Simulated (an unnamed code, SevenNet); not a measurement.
For CsCl-type TlBr, the machine-learned potential SevenNet-l3i5 (trained on PBE and PBE+U data) gives:

- lattice parameter a = 4.056 Å
- bulk modulus = 18.4 GPa

### Question
What does Hartree–Fock (unnamed code, plane waves, PAW) give for the same quantities?

### Answer

- lattice constant a: 4.334 Å (increases by 6.9 %)
- bulk modulus: 12.3 GPa (falls by 33 %)

For comparison: lattice constant a 3.984 Å (measured, temperature not stated, no zero-point or thermal correction; as tabulated in Du and Singh (2010), arXiv:1001.5458).

Changes are worked out from the printed values.

Unless a cell is named, each level is at its own relaxed cell (SevenNet-l3i5 33.36, Hartree–Fock 40.72 Å³/atom).

Levels without +SOC leave out spin–orbit coupling, which shifts energies and cells of such heavy elements.

Caveats: the Hartree–Fock cell is over a tenth larger in volume than the measured one, in the same CsCl-type structure; Hartree–Fock leaves out electron correlation, and with it the dispersion attraction between these polarisable ions. The unnamed code's density-functional and Hartree–Fock values are scalar-relativistic unless marked +SOC, with PAW data made under PBE.
